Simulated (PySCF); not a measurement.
# Azetidine (C3H7N): geometry, NMR shifts, spin-spin couplings, electronic excitations and core binding energies

What NMR shifts, spin-spin couplings, electronic excitations and core binding energies should Azetidine (C3H7N) (`C1CNC1`) show?

Programs: PySCF 2.14.0, with density-fitted response routines of our own. Each step states its level of theory. These are calculated values for one molecule in the gas phase, unless marked as measured. Atoms are numbered from 0 throughout.

## Step 1: The starting structure

11 atoms, charge 0, multiplicity 1; geometry from: MMFF94s. The atoms were then displaced at random by about 0.03 Å, so the start is not that level's minimum.

Bonds of the start (Å): C0–C1 1.43, C1–N2 1.50, N2–C3 1.37, C3–C0 1.45, C0–H4 1.11, C0–H5 1.16, C1–H6 1.10, C1–H7 1.15, N2–H8 1.11, C3–H9 1.20, C3–H10 1.11.

## Step 2: Geometry optimisation at PBE0-D3(BJ)/def2-SVP

The job: settings as JSON, then the geometry in Å.

```
{"job": {"xc": "PBE0", "basis": "def2-SVP", "d3": "d3bj", "grid": 1, "shake": 0.03, "kind": "geom"}, "charge": 0, "multiplicity": 1}
C      0.001350     0.802030    -0.210660
C      1.036730    -0.181650    -0.084890
N      0.002850    -1.076890     0.533090
C     -0.908900    -0.319070    -0.156870
H     -0.148890     1.546540     0.594690
H     -0.084400     1.461760    -1.162930
H      1.471120    -0.557640    -1.028200
H      1.941440     0.133650     0.543910
H      0.016210    -0.944130     1.631030
H     -1.931420    -0.182110     0.463480
H     -1.298040    -0.768000    -1.091760
```

Command:

```console
> OMP_NUM_THREADS=1 python probes_run.py task.json out
```

This one command runs all jobs of the session in turn.

**Question.** This job is followed by: GIAO PBE0/pcSseg-1 NMR shielding, non-relativistic, gas phase; B3LYP/pcJ-1 indirect spin-spin coupling, non-relativistic, gas phase; TDDFT CAM-B3LYP/def2-SVPD, vertical, gas phase, core orbitals frozen in the response; GIAO PBE0/pcSseg-2 NMR shielding, non-relativistic, gas phase; delta-SCF UKS SCAN, pcX-2 on the ionised atom, pcseg-1 elsewhere, spin-free X2C. Predict these results of the whole session: point group; rotational constants (main isotopes); 13C shifts against TMS (PBE0/pcSseg-1, means over atoms taken as alike); 1H shifts against TMS (PBE0/pcSseg-1, means over atoms taken as alike); 15N shifts against NH3 (PBE0/pcSseg-1); largest coupling of the table (B3LYP/pcJ-1); lowest singlet (CAM-B3LYP/def2-SVPD); brightest single state of those computed; lowest triplet; vertical ionisation energy (ΔSCF); C1s binding energies, SCAN/pcX-2; N1s binding energies, SCAN/pcX-2; range of the shift of C1.

**Answer**, as computed:

| quantity | value |
| --- | --- |
| point group | Cs |
| rotational constants (main isotopes) | 11.59, 11.54, 6.69 GHz |
| 13C shifts against TMS (PBE0/pcSseg-1, means over atoms taken as alike) | 50.5, 23.3 ppm |
| 1H shifts against TMS (PBE0/pcSseg-1, means over atoms taken as alike) | 3.48, 2.05, 0.00 ppm |
| 15N shifts against NH3 (PBE0/pcSseg-1) | 37.2 ppm |
| largest coupling of the table (B3LYP/pcJ-1) | 1J(C,H) C1–H6, 145.8 Hz |
| lowest singlet (CAM-B3LYP/def2-SVPD) | 6.09 eV (204 nm), f = 0.001 |
| brightest single state of those computed | state 10, 9.29 eV, f = 0.075 |
| lowest triplet | 5.81 eV |
| vertical ionisation energy (ΔSCF) | 8.90 eV |
| C1s binding energies, SCAN/pcX-2 | C1 291.31, C0 290.63 eV |
| N1s binding energies, SCAN/pcX-2 | N2 404.61 eV |
| range of the shift of C1 | 50.5 to 52.0 ppm |

**Reading.** The start was shaken at random, so part of the energy gained undoes that. Relaxing lowered the energy by 1.305 eV in 19 steps; the close pair that moved most is C0–C1, from 1.434 to 1.538 Å. No frequency check was run at this level, so the end point may be a saddle. C1, C3 (mean) (sp3 CH2 bonded to N) lies farthest downfield among carbon, at 50.5 ppm; deshielded by the electronegative neighbour. The most deshielded hydrogen is H6, H7, H9, H10 (mean) (hydrogen on an sp3 CH2 bonded to N), at 3.48 ppm: its carbon carries N, hence the downfield position. At PBE0/pcSseg-1: Shielding is most anisotropic at N2 (span 91 ppm, paramagnetic term -90 ppm). Of the pairs tabulated at B3LYP/pcJ-1, C1–H6 (mean over like pairs) couples most strongly (145.8 Hz; Fermi contact 144.6 Hz). Couplings across rotatable bonds belong to this one conformer; where others are populated, the observed values are averages. The lowest singlet, at 6.09 eV, is HOMO→LUMO 0.74, HOMO→LUMO+1 0.21 and is weak; of the 10 states computed, the strongest absorption comes from state 10 at 9.29 eV (the last computed, so partners may be missing). The lowest triplet lies 0.29 eV below the lowest singlet (triplets in Tamm-Dancoff, singlets in full TDDFT). At CAM-B3LYP/def2-SVPD, the highest states lie near or above the ionisation energy, where they hang on the basis. The orbital energy would give 7.89 eV for ionisation, ΔSCF gives 8.90 eV. The dipole moment, 1.27 D, compares with 1.34 D measured. C1 (sp3 CH2 bonded to N) binds its C1s electron 0.68 eV more tightly than C0 (sp3 CH2 in a ring). Across the 2 runs the shift of C1 (with its like atoms) moves most, between 50.5 (PBE0/pcSseg-1) and 52.0 ppm (PBE0/pcSseg-2).

**Sources of the measured values.**

From NIST CCCBDB Release 22 (SRD 101), experimental dipoles, for the gas: dipole moment 1.34 D.

Timing: 6 timed runs behind this (inputs of 11 atoms) needed 5.2 to 40 s of wall time each (median 16 s), on one thread of Arm Neoverse V2. For example: PBE0/pcSseg-1 NMR shielding, 5.2 s; B3LYP/pcJ-1 indirect spin-spin coupling, 12 s; PBE0/pcSseg-2 NMR shielding, 18 s; TDDFT CAM-B3LYP/def2-SVPD, 20 s; PBE0-D3(BJ)/def2-SVP geometry optimisation, 40 s. This isn't a like-for-like benchmark. The hosts were shared with other jobs, which can slow a run.
